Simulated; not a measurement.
# BH₄ (doublet): the correlation ladder at distance B1–H4 along a hydrogen transfer = 1.194 Å, cc-pVDZ

How much of the correlation energy of BH₄ (doublet) does each wave-function method recover here?

Method: cc-pVDZ, core rule «outside noble gas», up to 1 orbitals frozen; program: unnamed code, Gaussian basis.

The runs, in order: UHF; CCSD(T) on ROHF; CCSD(T) on UHF; BCCD(T) on ROHF; CISD; CCSDT(Q) on ROHF; CCSDT(Q) on UHF; CCSDTQ on ROHF; CCSDTQ on UHF; CASSCF and MRCISD+Q, 3 electrons in 3 orbitals; CASSCF and NEVPT2, 3 electrons in 3 orbitals; Full CI.

6 further runs of the same task are left out: 6 for a known fault of the program.

**1. The geometry**

The geometry derives from fragments relaxed apart (PBE0/def2-TZVP) and kept rigid, so it is no stationary point. A hydrogen atom is moved between rigid fragments.

5 atoms, charge 0, spin multiplicity 2.

Atoms are counted from 1 here; the program's logs count them from 0.

Bond lengths: B1–H2 1.193 Å, B1–H3 1.193 Å, B1–H4 1.193 Å. Angles: H2–B1–H3 120.0°, H2–B1–H4 120.0°, H3–B1–H4 120.0°.

In the tables R marks a restricted open-shell determinant and U an unrestricted one; 'pair' is the active space of 3 electrons in 3 orbitals; energies count from the table's Hartree-Fock row.

**2. UHF**

The input, in.yaml:

```yaml
crystal:
  periodic: [false, false, false]
  atoms:
    - {symbol: B, position_ang: [-0.167257, 0.000000, 0.000000]}
    - {symbol: H, position_ang: [-0.763990, 1.033571, 0.000000]}
    - {symbol: H, position_ang: [-0.763990, -1.033571, 0.000000]}
    - {symbol: H, position_ang: [1.026208, 0.000000, 0.000000]}
    - {symbol: H, position_ang: [2.295743, 0.000000, 0.000000]}
basis:
  gaussian: {orbitals: cc-pVDZ}
magnetization: {spin_polarized: true, initial_magnetization: 1}
hamiltonian: {xc: hf}
output: {orbitals: {seedname: orbitals}}
```

On the command line:

```
$ dft run in.yaml --threads 1 --pin off --events-out ev --progress --plain --max-ram 2816MiB --backend cpu
```

What it wrote:

```text
Functional definition: HF
  name "HF"
  cite "Fock, Z. Phys. 61, 126 (1930) doi:10.1007/BF01340294"
  parent pbe
  exchange = exact_x
  correlation = 0
305 factors; integrals over basis functions are off by at most 1.2e-3 eV
mean field evaluation 1: about -730.0267 eV, gradient 8.7e0 eV
mean field evaluation 2: about -730.0265 eV, gradient 8.7e0 eV
mean field evaluation 4: about -731.1050 eV, gradient 1.0e0 eV
mean field evaluation 8: about -731.1325 eV, gradient 3.5e-2 eV
mean field -731.13253025 eV, -26.8686249074 hartree, gradient 3.4e-5 eV, S^2 0.756708; 0 other end points of the search recorded, 0 dependent functions left out
reference -731.13253025 eV, -26.8686249074 hartree; 5, 4 occupied and 29, 30 virtual orbitals, 305 factors
Total energy: -731.13253025 eV, -26.8686249074 hartree
```

Run time: 0.13 s. Hardware: 1 thread of AMD EPYC 7R13, shared host.

From the report: ⟨S²⟩ of the determinant 0.757 (pure doublet: 0.75).

**3. CCSD(T) on ROHF**

Edit in.yaml of step 2 so:

```diff
@@ -10,4 +10,3 @@
   gaussian: {orbitals: cc-pVDZ}
-magnetization: {spin_polarized: true, initial_magnetization: 1}
-hamiltonian: {xc: hf}
-output: {orbitals: {seedname: orbitals}}
+magnetization: {spin_polarized: false, initial_magnetization: 1}
+correlation: {method: ccsd_t, electrons: outside_noble_gas}
```

Launched as before.

What it wrote (excerpt; [...] marks lines left out):

```text
Functional definition: HF
  name "HF"
  cite "Fock, Z. Phys. 61, 126 (1930) doi:10.1007/BF01340294"
  parent pbe
[...]
305 factors; integrals over basis functions are off by at most 1.2e-3 eV
[...]
mean field -731.07371178 eV, -26.8664633683 hartree, gradient 2.4e-6 eV, S^2 0.750000; 0 other end points of the search recorded, 0 dependent functions left out
[...]
1 core orbitals not correlated: weight in the atoms' cores, before any rotation towards them, 1.000 or more for the frozen orbitals, at most 0.000 for the correlated occupied ones
reference -731.07371178 eV, -26.8664633683 hartree; 4, 3 occupied and 29, 30 virtual orbitals, 305 factors
second order -2.65332732 eV of doubles, -0.03255255 eV of singles
cycle   1  -3.20592541 eV  change   -5.2e-1 eV  update   4.8e-2
[...]
cycle   9  -3.39237437 eV  change    4.6e-6 eV  update   5.5e-6
perturbative correction -0.04942170 eV, -0.0018162139 hartree
Total energy: -734.51550784 eV, -26.9929470407 hartree
```

Run time: 0.49 s. Hardware: 1 thread of AMD EPYC 7R13, shared host.

From the report: correlation -3.4418 eV; T1 0.017; largest double amplitude 0.04.

**4. CCSD(T) on UHF**

Edit in.yaml of step 3 so:

```diff
@@ -10,3 +10,3 @@
   gaussian: {orbitals: cc-pVDZ}
-magnetization: {spin_polarized: false, initial_magnetization: 1}
+magnetization: {spin_polarized: true, initial_magnetization: 1}
 correlation: {method: ccsd_t, electrons: outside_noble_gas}
```

Launched as before.

What it wrote (excerpt; [...] marks lines left out):

```text
Functional definition: HF
  name "HF"
  cite "Fock, Z. Phys. 61, 126 (1930) doi:10.1007/BF01340294"
  parent pbe
[...]
305 factors; integrals over basis functions are off by at most 1.2e-3 eV
[...]
mean field -731.13253025 eV, -26.8686249074 hartree, gradient 7.2e-7 eV, S^2 0.756708; 1 other end points of the search recorded, 0 dependent functions left out
1 core orbitals not correlated: weight in the atoms' cores, before any rotation towards them, 1.000 or more for the frozen orbitals, at most 0.000 for the correlated occupied ones
reference -731.13253025 eV, -26.8686249074 hartree; 4, 3 occupied and 29, 30 virtual orbitals, 305 factors
second order -2.63441557 eV of doubles, -0.00000000 eV of singles
cycle   1  -3.15070050 eV  change   -5.2e-1 eV  update   4.6e-2
[...]
cycle   9  -3.33437879 eV  change    5.0e-6 eV  update   4.5e-6
perturbative correction -0.04865853 eV, -0.0017881679 hartree
Total energy: -734.51556757 eV, -26.9929492358 hartree
```

Run time: 0.46 s. Hardware: 1 thread of AMD EPYC 7R13, shared host.

From the report: ⟨S²⟩ of the determinant 0.757 (pure doublet: 0.75); correlation -3.3830 eV; T1 0.009; largest double amplitude 0.04.

**5. BCCD(T) on ROHF**

Edit in.yaml of step 4 so:

```diff
@@ -10,3 +10,3 @@
   gaussian: {orbitals: cc-pVDZ}
-magnetization: {spin_polarized: true, initial_magnetization: 1}
-correlation: {method: ccsd_t, electrons: outside_noble_gas}
+magnetization: {spin_polarized: false, initial_magnetization: 1}
+correlation: {method: bccd_t, electrons: outside_noble_gas}
```

The command is unchanged.

What it wrote (excerpt; [...] marks lines left out):

```text
Functional definition: HF
  name "HF"
  cite "Fock, Z. Phys. 61, 126 (1930) doi:10.1007/BF01340294"
  parent pbe
[...]
305 factors; integrals over basis functions are off by at most 1.2e-3 eV
[...]
mean field -731.07371178 eV, -26.8664633683 hartree, gradient 2.4e-6 eV, S^2 0.750000; 0 other end points of the search recorded, 0 dependent functions left out
[...]
1 core orbitals not correlated: weight in the atoms' cores, before any rotation towards them, 1.000 or more for the frozen orbitals, at most 0.000 for the correlated occupied ones
reference -731.07371178 eV, -26.8664633683 hartree; 4, 3 occupied and 29, 30 virtual orbitals, 305 factors
second order -2.65332732 eV of doubles, -0.03255255 eV of singles
cycle   1  -3.21481972 eV  change   -5.3e-1 eV  update   4.8e-2
[...]
cycle   9  -3.39207419 eV  change    3.6e-6 eV  update   5.7e-6
perturbative correction -0.04976986 eV, -0.0018290085 hartree
Total energy: -734.51555582 eV, -26.9929488039 hartree
```

It took 0.67 s on 1 thread of AMD EPYC 7R13, shared host.

From the report: correlation -3.4418 eV; largest double amplitude 0.04.

**6. CISD**

Edit in.yaml of step 5 so:

```diff
@@ -11,2 +11,2 @@
 magnetization: {spin_polarized: false, initial_magnetization: 1}
-correlation: {method: bccd_t, electrons: outside_noble_gas}
+correlation: {active_space: {ras: {orbitals: [3, 1, 29], electrons: 7, max_holes: 2, max_particles: 2}, fixed_orbitals: true}}
```

The command is unchanged.

What it wrote:

```text
Functional definition: HF
  name "HF"
  cite "Fock, Z. Phys. 61, 126 (1930) doi:10.1007/BF01340294"
  parent pbe
  exchange = exact_x
  correlation = 0
305 factors; integrals over basis functions are off by at most 1.2e-3 eV
mean field evaluation 1: about -729.9983 eV, gradient 1.0e1 eV
mean field evaluation 2: about -729.9982 eV, gradient 1.0e1 eV
mean field evaluation 4: about -731.0560 eV, gradient 9.5e-1 eV
mean field evaluation 8: about -731.0737 eV, gradient 3.6e-5 eV
mean field -731.07371178 eV, -26.8664633683 hartree, gradient 2.4e-6 eV, S^2 0.750000; 0 other end points of the search recorded, 0 dependent functions left out
reference -731.07371178 eV, -26.8664633683 hartree; 5, 4 occupied and 29, 30 virtual orbitals, 305 factors
state -734.35223510 eV, -26.9869468780 hartree
Total energy: -734.35223510 eV, -26.9869468780 hartree
```

Run time: 0.64 s. Hardware: 1 thread of AMD EPYC 7R13, shared host.

From the report: 6,194 determinants.

**7. CCSDT(Q) on ROHF**

Edit in.yaml of step 6 so:

```diff
@@ -11,2 +11,2 @@
 magnetization: {spin_polarized: false, initial_magnetization: 1}
-correlation: {active_space: {ras: {orbitals: [3, 1, 29], electrons: 7, max_holes: 2, max_particles: 2}, fixed_orbitals: true}}
+correlation: {method: ccsdt_q, electrons: outside_noble_gas}
```

Same command.

What it wrote (excerpt; [...] marks lines left out):

```text
Functional definition: HF
  name "HF"
  cite "Fock, Z. Phys. 61, 126 (1930) doi:10.1007/BF01340294"
  parent pbe
[...]
603 factors; integrals over basis functions are off by at most 2.0e-7 eV
[...]
mean field -731.07371468 eV, -26.8664634751 hartree, gradient 2.4e-6 eV, S^2 0.750000; 0 other end points of the search recorded, 0 dependent functions left out
[...]
1 core orbitals not correlated: weight in the atoms' cores, before any rotation towards them, 1.000 or more for the frozen orbitals, at most 0.000 for the correlated occupied ones
reference -731.07371468 eV, -26.8664634751 hartree; 4, 3 occupied and 29, 30 virtual orbitals, 603 factors
second order -2.65334267 eV of doubles, -0.03255252 eV of singles
cycle   1  -3.20591297 eV  change   -5.2e-1 eV  update   5.0e-2
[...]
cycle  13  -3.45354129 eV  change    1.8e-7 eV  update   5.6e-7
perturbative correction -0.00117396 eV, -0.0000431421 hartree
Total energy: -734.52842993 eV, -26.9934219186 hartree
```

Run time: 4.2 s. Hardware: 1 thread of AMD EPYC 7R13, shared host.

From the report: correlation -3.4547 eV; T1 0.018; largest double amplitude 0.04.

**8. CCSDT(Q) on UHF**

Edit in.yaml of step 7 so:

```diff
@@ -10,3 +10,3 @@
   gaussian: {orbitals: cc-pVDZ}
-magnetization: {spin_polarized: false, initial_magnetization: 1}
+magnetization: {spin_polarized: true, initial_magnetization: 1}
 correlation: {method: ccsdt_q, electrons: outside_noble_gas}
```

Launched as before.

What it wrote (excerpt; [...] marks lines left out):

```text
Functional definition: HF
  name "HF"
  cite "Fock, Z. Phys. 61, 126 (1930) doi:10.1007/BF01340294"
  parent pbe
[...]
603 factors; integrals over basis functions are off by at most 2.0e-7 eV
[...]
mean field -731.13253298 eV, -26.8686250077 hartree, gradient 7.2e-7 eV, S^2 0.756708; 1 other end points of the search recorded, 0 dependent functions left out
1 core orbitals not correlated: weight in the atoms' cores, before any rotation towards them, 1.000 or more for the frozen orbitals, at most 0.000 for the correlated occupied ones
reference -731.13253298 eV, -26.8686250077 hartree; 4, 3 occupied and 29, 30 virtual orbitals, 603 factors
second order -2.63443121 eV of doubles, -0.00000000 eV of singles
cycle   1  -3.15068856 eV  change   -5.2e-1 eV  update   4.9e-2
[...]
cycle  13  -3.39477042 eV  change    2.0e-7 eV  update   5.2e-7
perturbative correction -0.00116266 eV, -0.0000427269 hartree
Total energy: -734.52846606 eV, -26.9934232466 hartree
```

It took 4 s on 1 thread of AMD EPYC 7R13, shared host.

From the report: ⟨S²⟩ of the determinant 0.757 (pure doublet: 0.75); correlation -3.3959 eV; T1 0.009; largest double amplitude 0.04.

(Part 1 of 2 ends here.)
